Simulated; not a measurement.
# B₂H₂ (triplet): one geometry, many settings at distance B1–H3 = 1.092 Å

Aim: run B₂H₂ (triplet) at one geometry under a spread of methods and options, and see what each costs and gives.

Method: the settings change from run to run; program: unnamed code, Gaussian basis.

20 further runs of the same task are left out: 2 for a mislabelled method, 12 that didn't finish, 6 set aside as unsound or not needed.

## 1. The system

The geometry derives from a PBE0/def2-TZVP stationary point (not a proven minimum). One bond is set to the value named and the two fragments are kept rigid.

4 atoms, charge 0, spin multiplicity 3.

Atoms are counted from 1 here; the program's logs count them from 0.

Bond lengths: B1–B2 1.585 Å, B1–H3 1.092 Å, B1–H4 1.197 Å. Angles: B2–B1–H3 118.9°, B2–B1–H4 118.9°, H3–B1–H4 122.2°.

## 2. BCCD(T)/STO-3G

File in.yaml:

```yaml
crystal:
  periodic: [false, false, false]
  atoms:
    - {symbol: B, position_ang: [0.000000, 0.003916, 0.677789]}
    - {symbol: B, position_ang: [0.000000, 0.003916, -0.907293]}
    - {symbol: H, position_ang: [0.000000, 0.959958, 1.205469]}
    - {symbol: H, position_ang: [0.000000, -1.043952, 1.256151]}
basis:
  gaussian: {orbitals: STO-3G, fitting: {mean_field: def2-universal-jkfit}}
magnetization: {spin_polarized: true, initial_magnetization: 2}
hamiltonian: {xc: {name: PBE}, pseudopotentials: {relativity: none}}
correlation: {method: bccd_t, electrons: all}
```

The run is started by

```bash
dft run in.yaml --threads 1 --pin off --events-out ev --progress --plain --max-ram 2393MiB
```

Log:

```text
Functional definition: PBE
  name "PBE"
  cite "Perdew, Burke & Ernzerhof, Phys. Rev. Lett. 77, 3865 (1996) doi:10.1103/PhysRevLett.77.3865"
  parent pbe
  parameter kappa = 0.804
  parameter beta = 0.06672455060314922
  exchange = pbe_x(kappa = kappa, mu = beta*pi^2/3)
  correlation = pbe_c(beta = beta)
186 factors; integrals over basis functions are off by at most 3.4e-3 eV
mean field evaluation 1: about -1358.9959 eV, gradient 7.5e0 eV
mean field evaluation 2: about -1358.9962 eV, gradient 7.5e0 eV
mean field evaluation 4: about -1359.6057 eV, gradient 3.5e-1 eV
mean field evaluation 8: about -1359.6076 eV, gradient 3.4e-3 eV
mean field evaluation 16: about -1359.6076 eV, gradient 9.1e-6 eV
mean field -1359.60756402 eV, -49.9646564025 hartree, gradient 9.1e-6 eV, S^2 2.002399; 0 other end points of the search recorded, 0 dependent functions left out
reference -1352.59478477 eV, -49.7069415187 hartree; 7, 5 occupied and 5, 7 virtual orbitals, 186 factors
second order -1.61269802 eV of doubles, -0.19522051 eV of singles
cycle   1  -2.18728570 eV  change   -3.8e-1 eV  update   5.8e-2
cycle   2  -2.36978501 eV  change   -1.8e-1 eV  update   2.5e-2
cycle   3  -2.40335008 eV  change   -3.4e-2 eV  update   8.6e-3
cycle   4  -2.40323639 eV  change    1.1e-4 eV  update   3.6e-3
cycle   5  -2.40415104 eV  change   -9.1e-4 eV  update   1.0e-3
cycle   6  -2.40380363 eV  change    3.5e-4 eV  update   3.4e-4
cycle   7  -2.40415082 eV  change   -3.5e-4 eV  update   1.3e-4
cycle   8  -2.40424782 eV  change   -9.7e-5 eV  update   5.5e-5
cycle   9  -2.40423607 eV  change    1.2e-5 eV  update   2.6e-5
cycle  10  -2.40425957 eV  change   -2.3e-5 eV  update   1.1e-5
cycle  11  -2.40426478 eV  change   -5.2e-6 eV  update   3.9e-6
perturbative correction -0.03088489 eV, -0.0011349987 hartree
Total energy: -1355.02993444 eV, -49.7964316183 hartree
```

Run time: 0.6 s. Hardware: 1 thread of Intel Xeon 6975P-C, shared host.

From the report: ⟨S²⟩ of the determinant 2.002 (pure triplet: 2.00); correlation -2.4351 eV; largest double amplitude 0.09.

## 3. BCCD on ROHF/STO-3G

File in.yaml:

```yaml
crystal:
  periodic: [false, false, false]
  atoms:
    - {symbol: B, position_ang: [0.000000, 0.003916, 0.677789]}
    - {symbol: B, position_ang: [0.000000, 0.003916, -0.907293]}
    - {symbol: H, position_ang: [0.000000, 0.959958, 1.205469]}
    - {symbol: H, position_ang: [0.000000, -1.043952, 1.256151]}
basis:
  gaussian: {orbitals: STO-3G}
magnetization: {spin_polarized: false, initial_magnetization: 2}
correlation: {method: bccd, electrons: all}
accuracy: high
```

The command is unchanged.

Log, cut to the lines that bear on the results:

```text
Functional definition: HF
  name "HF"
  cite "Fock, Z. Phys. 61, 126 (1930) doi:10.1007/BF01340294"
  parent pbe
[...]
188 factors; integrals over basis functions are off by at most 2.7e-8 eV
[...]
mean field -1352.98166400 eV, -49.7211590681 hartree, gradient 3.6e-8 eV, S^2 2.000000; 1 other end points of the search recorded, 0 dependent functions left out
determinant -1352.98166400 eV, -49.7211590681 hartree, with singles and doubles -1354.99204653 eV, -49.7950392635 hartree
determinant -1351.42020087 eV, -49.6637763563 hartree, with singles and doubles -1352.99402385 eV, -49.7216132841 hartree
reference -1352.98166400 eV, -49.7211590681 hartree; 7, 5 occupied and 5, 7 virtual orbitals, 188 factors
second order -1.32743546 eV of doubles, -0.00342811 eV of singles
cycle   1  -2.01526260 eV  change   -4.9e-3 eV  update   8.3e-3
[...]
cycle  23  -2.01103712 eV  change   4.3e-10 eV  update  2.7e-10
Total energy: -1354.99270112 eV, -49.7950633191 hartree
```

Run time: 0.45 s. Hardware: 1 thread of Intel Xeon 6975P-C, shared host.

From the report: correlation -2.0110 eV; largest double amplitude 0.09.

## 4. CASCI(6,7)/6-31G

in.yaml: that of step 3 with these lines changed.

```diff
@@ -8,5 +8,5 @@
 basis:
-  gaussian: {orbitals: STO-3G}
+  gaussian: {orbitals: 6-31G}
 magnetization: {spin_polarized: false, initial_magnetization: 2}
-correlation: {method: bccd, electrons: all}
-accuracy: high
+correlation: {active_space: {window: {electrons: 6, orbitals: 7}, fixed_orbitals: true}}
+output: {forces: true}
```

Same command.

Log, cut to the lines that bear on the results:

```text
Functional definition: HF
  name "HF"
  cite "Fock, Z. Phys. 61, 126 (1930) doi:10.1007/BF01340294"
  parent pbe
[...]
316 factors; integrals over basis functions are off by at most 2.6e-4 eV
[...]
mean field -1370.51960355 eV, -50.3656664588 hartree, gradient 3.0e-6 eV, S^2 2.000000; 2 other end points of the search recorded, 0 dependent functions left out
reference -1370.51960355 eV, -50.3656664588 hartree; 7, 5 occupied and 15, 17 virtual orbitals, 316 factors
state -1370.86951059 eV, -50.3785253054 hartree
[...]
Total energy: -1370.86951059 eV, -50.3785253054 hartree
Atom 0 at     0.000000     0.003916     0.677789 Å, force     0.000000    -2.501172    -0.704293 eV/Å
Atom 1 at     0.000000     0.003916    -0.907293 Å, force    -0.000000    -0.103881    -0.791068 eV/Å
Atom 2 at     0.000000     0.959958     1.205469 Å, force    -0.000000     2.596187     1.550312 eV/Å
Atom 3 at     0.000000    -1.043952     1.256151 Å, force     0.000000     0.008866    -0.054951 eV/Å
Dipole moment:    -0.000000     0.026450    -0.125734 e Å
```

Run time: 0.27 s. Hardware: 1 thread of Intel Xeon 6975P-C, shared host.

From the report: 600 determinants; active occupations 1.99, 1.98, 1.00, 0.99, 0.01, 0.01, 0.00.

## 5. BCCD/def2-mTZVP

in.yaml: that of step 4 with these lines changed.

```diff
@@ -8,5 +8,6 @@
 basis:
-  gaussian: {orbitals: 6-31G}
+  gaussian: {orbitals: def2-mTZVP, point_charges: [{charge: -0.50, position_ang: [3.279, -0.380, 0.763]}]}
 magnetization: {spin_polarized: false, initial_magnetization: 2}
-correlation: {active_space: {window: {electrons: 6, orbitals: 7}, fixed_orbitals: true}}
-output: {forces: true}
+hamiltonian: {xc: {name: PBE}}
+correlation: {method: bccd, electrons: outside_noble_gas}
+accuracy: high
```

Launched as before.

Log, cut to the lines that bear on the results:

```text
Functional definition: PBE
  name "PBE"
  cite "Perdew, Burke & Ernzerhof, Phys. Rev. Lett. 77, 3865 (1996) doi:10.1103/PhysRevLett.77.3865"
  parent pbe
[...]
888 factors; integrals over basis functions are off by at most 3.6e-9 eV
[...]
mean field -1377.78910436 eV, -50.6328156862 hartree, gradient 4.2e-8 eV, S^2 2.000000; 1 other end points of the search recorded, 0 dependent functions left out
[...]
2 core orbitals not correlated: weight in the atoms' cores, before any rotation towards them, 1.000 or more for the frozen orbitals, at most 0.000 for the correlated occupied ones
reference -1370.73922035 eV, -50.3737372273 hartree; 5, 3 occupied and 37, 39 virtual orbitals, 888 factors
second order -3.45759455 eV of doubles, -0.31082073 eV of singles
cycle   1  -4.09373273 eV  change   -3.3e-1 eV  update   5.9e-2
[...]
cycle  29  -4.28421931 eV  change   2.3e-10 eV  update  5.0e-10
Total energy: -1375.02343966 eV, -50.5311793832 hartree
```

Wall time 6 s (1 thread of Intel Xeon 6975P-C, shared host).

From the report: correlation -4.2842 eV; largest double amplitude 0.04.

## 6. CISD/cc-pVTZ-DK

File in.yaml:

```yaml
crystal:
  periodic: [false, false, false]
  atoms:
    - {symbol: B, position_ang: [0.000000, 0.003916, 0.677789]}
    - {symbol: B, position_ang: [0.000000, 0.003916, -0.907293]}
    - {symbol: H, position_ang: [0.000000, 0.959958, 1.205469]}
    - {symbol: H, position_ang: [0.000000, -1.043952, 1.256151]}
basis:
  gaussian: {orbitals: cc-pVTZ-DK}
magnetization: {spin_polarized: false, initial_magnetization: 2}
correlation: {active_space: {ras: {orbitals: [3, 2, 81], electrons: 8, max_holes: 2, max_particles: 2}, fixed_orbitals: true}}
```

Launched as before.

Log:

```text
Functional definition: HF
  name "HF"
  cite "Fock, Z. Phys. 61, 126 (1930) doi:10.1007/BF01340294"
  parent pbe
  exchange = exact_x
  correlation = 0
503 factors; integrals over basis functions are off by at most 1.4e-3 eV
mean field evaluation 1: about -1369.8007 eV, gradient 1.4e1 eV
mean field evaluation 2: about -1369.8030 eV, gradient 1.4e1 eV
mean field evaluation 4: about -1371.4357 eV, gradient 2.6e0 eV
mean field evaluation 8: about -1371.6772 eV, gradient 2.1e-1 eV
mean field evaluation 16: about -1370.8775 eV, gradient 3.3e0 eV
mean field -1371.67783883 eV, -50.4082308204 hartree, gradient 2.2e-6 eV, S^2 2.000000; 2 other end points of the search recorded, 0 dependent functions left out
reference -1371.67783883 eV, -50.4082308204 hartree; 7, 5 occupied and 81, 83 virtual orbitals, 503 factors
state -1376.35097996 eV, -50.5799655895 hartree
Total energy: -1376.35097996 eV, -50.5799655895 hartree
Relativity: scalar
```

Wall time 15 s (1 thread of Intel Xeon 6975P-C, shared host); peak memory 0.41 GiB.

From the report: 276,056 determinants.

## 7. The runs in one table

Where basis and cores are those of an earlier FCI/6-31G run (-1373.2984 eV), and the state is the same kind, the miss against it is given.

```csv
level,correlated,functions,energy (eV),from FCI (meV),time
BCCD(T)/STO-3G (on PBE orbitals),all,12,-1355.0299,,0.6 s
BCCD on ROHF/STO-3G,all,12,-1354.9927,,0.45 s
"CASCI(6,7)/6-31G",,22,-1370.8695,2428.9,0.27 s
"BCCD/def2-mTZVP (beside a point charge, on PBE orbitals)",outside noble gas,44,-1375.0234,,6 s
CISD/cc-pVTZ-DK,outside noble gas,88,-1376.3510,,15 s
```

## 8. Results

| quantity | value |
| --- | --- |
| runs | 5 |
| quickest | CASCI(6,7)/6-31G, 0.27 s |
| slowest | CISD/cc-pVTZ-DK, 15 s |

**Reading.** Total energies in different bases, with other cores or another treatment of relativity can't be set against each other. CISD/cc-pVTZ-DK took 54 times as long as CASCI(6,7)/6-31G; the jobs differ in more than the method. Hartree-Fock, CASSCF and CASCI lack dynamic correlation by design.
